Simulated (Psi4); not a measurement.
# CH5N (methylamine) at PBE/aug-cc-pVDZ

Aim: the vertical electron affinity of CH5N (methylamine) at PBE/aug-cc-pVDZ, from 2 runs. The job is set up through a Python script.

Program for the calculation: Psi4 1.11.

4 further runs of the same task are left out: 3 that didn't finish, 1 set aside as unsound or not needed.

**Experimental background.**

From NIST CCCBDB, for the gas: dipole moment 1.31 D.

How close the calculation comes is told below.

## (1) The system as given

The species is CH5N (7 atoms), meant as a singlet with charge 0. As SMILES, `CN`. The shape is that of a PBE0-D4/def2-TZVP optimisation.

Bond lengths: C1–N2 1.453 Å, C1–H3 1.100 Å, C1–H4 1.092 Å, C1–H5 1.092 Å, N2–H6 1.012 Å, N2–H7 1.012 Å. Angles: C1–N2–H6 110.6°, C1–N2–H7 110.6°, N2–C1–H3 115.4°, N2–C1–H4 109.4°, N2–C1–H5 109.4°, H6–N2–H7 106.7°, H3–C1–H4 107.7°, H3–C1–H5 107.7°, H4–C1–H5 106.9°.

## (2) Energy and gradient at PBE/aug-cc-pVDZ

Input file run.py:

```python
import psi4

psi4.set_memory(1600000000)
psi4.set_num_threads(1)
psi4.set_output_file('run.log', False)

mol = psi4.geometry("""
C     -0.89535224    -0.26153810    -0.53195790
N      1.51480446     0.73869394     0.32219830
H     -1.86024640    -1.52387515     0.80785792
H     -0.61831839    -1.30523383    -2.29129293
H     -2.17412991     1.30258822    -0.95525656
H      2.73632343    -0.68143524     0.70581271
H      1.29691904     1.73061118     1.94244948
units au
symmetry c1
""")

options = {'reference': 'rks', 'puream': True, 'e_convergence': 1e-09, 'd_convergence': 1e-08, 'scf_type': 'pk', 'dft_radial_points': 99, 'dft_spherical_points': 590}
psi4.set_options(options)

e = psi4.gradient("pbe/aug-cc-pVDZ")
print('gradient / Eh bohr^-1')
print(e.np.round(6))
for k, v in sorted(psi4.core.scalar_variables().items()):
    print(f'{k:45s} {v:18.10f}')
```

Started as:

```bash
$ python run.py
```

run.log:

```text
[...]
  Running in c1 symmetry.
[...]
  Nuclear repulsion =   42.140878610050962
[...]
  Multiplicity = 1
[...]
  Nalpha       = 9
  Nbeta        = 9
[...]
    Number of basis functions: 91
[...]
   @RKS iter   1:   -95.26200982904845   -3.72328e-02   1.07660e-02 ADIIS/DIIS
[...]
   @RKS iter  11:   -95.73902171972537   -3.02691e-12   3.37463e-09 DIIS
[...]
    Orbital Energies [Eh]
    ---------------------
    Doubly Occupied:
       1A    -13.981910     2A     -9.908020     3A     -0.803510
       4A     -0.596251     5A     -0.442872     6A     -0.395957
       7A     -0.358528     8A     -0.322482     9A     -0.197229
[...]
  @RKS Final Energy:   -95.73902171972537
   => Energetics <=
    Nuclear Repulsion Energy =             42.1408786100509616
    One-Electron Energy =                -211.6929404258776799
    Two-Electron Energy =                  87.8798200524572621
    DFT Exchange-Correlation Energy =     -14.0667799563559051
    Empirical Dispersion Energy =           0.0000000000000000
    VV10 Nonlocal Energy =                  0.0000000000000000
    Total Energy =                        -95.7390217197253719
[...]
 Multipole Moments:
 ------------------------------------------------------------------------------------
     Multipole            Electronic (a.u.)      Nuclear  (a.u.)        Total (a.u.)
 ------------------------------------------------------------------------------------
 L = 1.  Multiply by 2.5417464519 to convert [e a0] to [Debye]
 Dipole X            :          0.9388046           -1.0956830           -0.1568784
 Dipole Y            :          0.4893676           -0.7749266           -0.2855589
 Dipole Z            :          0.1383197            0.2360721            0.3743919
 Magnitude           :                                                    0.4963104
[...]
  -Total Gradient:
     Atom            X                  Y                   Z
    ------   -----------------  -----------------  -----------------
       1        0.000498538002     0.000771349543    -0.000824759893
       2       -0.002734933814    -0.006016570568     0.008403042434
       3        0.004598134662     0.005571529650    -0.005539882533
       4       -0.001173540576     0.004440494472     0.007732365652
       5        0.005558668854    -0.006826346242     0.001966757144
       6       -0.007181822247     0.007408627795    -0.002618731442
       7        0.000435362217    -0.005348850524    -0.009118775429
[...]
```

Standard output:

```text
gradient / Eh bohr^-1
[[ 0.000499  0.000771 -0.000825]
 [-0.002735 -0.006017  0.008403]
 [ 0.004598  0.005572 -0.00554 ]
 [-0.001174  0.00444   0.007732]
 [ 0.005559 -0.006826  0.001967]
 [-0.007182  0.007409 -0.002619]
 [ 0.000435 -0.005349 -0.009119]]
CURRENT ENERGY                                    -95.7390217197
CURRENT REFERENCE ENERGY                          -95.7390217197
DD SOLVATION ENERGY                                 0.0000000000
DFT FUNCTIONAL TOTAL ENERGY                       -95.7390217197
DFT TOTAL ENERGY                                  -95.7390217197
DFT VV10 ENERGY                                     0.0000000000
DFT XC ENERGY                                     -14.0667799564
GRID ELECTRONS ALPHA                                8.9999998103
GRID ELECTRONS BETA                                 8.9999998103
GRID ELECTRONS TOTAL                               17.9999996207
NUCLEAR REPULSION ENERGY                           42.1408786101
ONE-ELECTRON ENERGY                              -211.6929404259
PCM POLARIZATION ENERGY                             0.0000000000
PE ENERGY                                           0.0000000000
SCF ITERATION ENERGY                              -95.7390217197
SCF ITERATIONS                                     11.0000000000
SCF TOTAL ENERGY                                  -95.7390217197
TWO-ELECTRON ENERGY                                87.8798200525
XC GRID RADIAL POINTS                              99.0000000000
XC GRID SPHERICAL POINTS                          590.0000000000
XC GRID TOTAL POINTS                           392357.0000000000
```

Wall time 63 s (1 thread of Intel Xeon at 2.50GHz (Skylake/Cascade Lake), shared host); peak memory 0.91 GiB.

## (3) The doublet anion, same level

Input file run.py:

```python
import psi4

psi4.set_memory(1600000000)
psi4.set_num_threads(1)
psi4.core.set_output_file('psi4.out', False)

geom = psi4.geometry("""
-1 2
C     -0.473800    -0.138400    -0.281500
N      0.801600     0.390900     0.170500
H     -0.984400    -0.806400     0.427500
H     -0.327200    -0.690700    -1.212500
H     -1.150500     0.689300    -0.505500
H      1.448000    -0.360600     0.373500
H      0.686300     0.915800     1.027900
symmetry c1
no_reorient
no_com
""")

options = {'basis': 'aug-cc-pVDZ', 'reference': 'uks', 'puream': True, 'e_convergence': 1e-09, 'd_convergence': 1e-08, 'scf_type': 'pk', 'dft_radial_points': 99, 'dft_spherical_points': 590, 'maxiter': 100}
psi4.set_options(options)

e, wfn = psi4.gradient("PBE", return_wfn=True)
psi4.oeprop(wfn, "QUADRUPOLE", "MAYER_INDICES", "MULLIKEN_CHARGES")
print('gradient / Eh bohr^-1')
print(e.np.round(6))
print(f'energy = {wfn.energy():.10f} Eh')
```

Started as:

```bash
$ python run.py
```

psi4.out, cut to the lines that bear on the results:

```text
[...]
  Running in c1 symmetry.
[...]
  Nuclear repulsion =   42.140878598199343
[...]
  Multiplicity = 2
[...]
  Nalpha       = 10
  Nbeta        = 9
[...]
    Number of basis functions: 91
[...]
   @UKS iter   1:   -94.66095487303114    5.63822e-01   1.45476e-02 DIIS/ADIIS
[...]
   @UKS iter  14:   -95.71974624261337   -1.25340e-11   6.63656e-09 DIIS
[...]
   @S^2 Observed:                7.500741544E-01
[...]
  @UKS Final Energy:   -95.71974624261337
   => Energetics <=
    Nuclear Repulsion Energy =             42.1408785981993432
    One-Electron Energy =                -214.2058197837667990
    Two-Electron Energy =                  90.4916195300643551
    DFT Exchange-Correlation Energy =     -14.1464245871102765
    Empirical Dispersion Energy =           0.0000000000000000
    VV10 Nonlocal Energy =                  0.0000000000000000
    Total Energy =                        -95.7197462426133683
[...]
  -Total Gradient:
     Atom            X                  Y                   Z
    ------   -----------------  -----------------  -----------------
       1       -0.001264327804    -0.000031508477    -0.001311815204
       2       -0.001926971745    -0.007874093221     0.012967876585
       3        0.004856720043     0.006055465290    -0.006182960888
       4       -0.001194362549     0.005617432785     0.008670982044
       5        0.006769094306    -0.007713184404     0.001848234943
       6       -0.008240327647     0.009711853042    -0.004048486289
       7        0.001000322300    -0.005765988780    -0.011943615128
[...]
 Multipole Moments:
 ------------------------------------------------------------------------------------
     Multipole            Electronic (a.u.)      Nuclear  (a.u.)        Total (a.u.)
 ------------------------------------------------------------------------------------
[...]
  Mulliken Charges: (a.u.)
   Center  Symbol    Alpha    Beta     Spin     Total
       1     C     0.37493  2.49001 -2.11509  3.13506
       2     N     3.84851  3.55791  0.29060 -0.40642
       3     H     1.33131  0.61545  0.71586 -0.94676
       4     H     1.05513  0.64091  0.41422 -0.69604
       5     H     1.05483  0.64095  0.41388 -0.69578
       6     H     1.16768  0.52742  0.64027 -0.69510
       7     H     1.16761  0.52736  0.64025 -0.69497
   Total alpha = 10.00000, Total beta =  9.00000, Total charge = -1.00000
  Mayer Bond Indices:
[...]
```

Standard output:

```text
gradient / Eh bohr^-1
[[-1.2640e-03 -3.2000e-05 -1.3120e-03]
 [-1.9270e-03 -7.8740e-03  1.2968e-02]
 [ 4.8570e-03  6.0550e-03 -6.1830e-03]
 [-1.1940e-03  5.6170e-03  8.6710e-03]
 [ 6.7690e-03 -7.7130e-03  1.8480e-03]
 [-8.2400e-03  9.7120e-03 -4.0480e-03]
 [ 1.0000e-03 -5.7660e-03 -1.1944e-02]]
energy = -95.7197462426 Eh
```

It took 1.8 min on 1 thread of Intel Xeon at 2.50GHz (Skylake/Cascade Lake), shared host; peak memory 0.9 GiB.

## (4) Summary of results

At PBE/aug-cc-pVDZ:

```
                                         quantity         value
                       singlet CH5N: total energy  -95.73902 Eh
                      singlet CH5N: dipole moment        1.26 D
                        singlet CH5N: HOMO energy      -5.37 eV
                        singlet CH5N: LUMO energy      -0.58 eV
                      singlet CH5N: HOMO–LUMO gap       4.78 eV
           singlet CH5N: largest force on an atom    0.550 eV/Å
                      doublet anion: total energy  -95.71975 Eh
doublet anion: HOMO energy (highest over α and β)       1.74 eV
 doublet anion: LUMO energy (lowest over α and β)       2.17 eV
                              doublet anion: ⟨S²⟩         0.750
          doublet anion: largest force on an atom    0.786 eV/Å
vertical electron affinity (to the doublet anion)     -0.525 eV
```

In words: The anion lies 0.52 eV (50.6 kJ/mol) above the neutral: the electron isn't bound at this level, and such a value depends on the basis. The largest force (singlet CH5N) is 0.55 eV/Å: the shape isn't a stationary point for this species at this level. At PBE/aug-cc-pVDZ: The measured dipole moment is 1.31 D (NIST CCCBDB); the computed value is 0.05 D (4 %) too low. Mulliken charges (doublet anion) run from -0.95 on H3 to +3.14 on C1; in a basis this large or diffuse they mean little. The HOMO (doublet anion) lies at positive energy, 1.74 eV, as semi-local functionals often give for anions; only total energies tell whether the electron is bound.
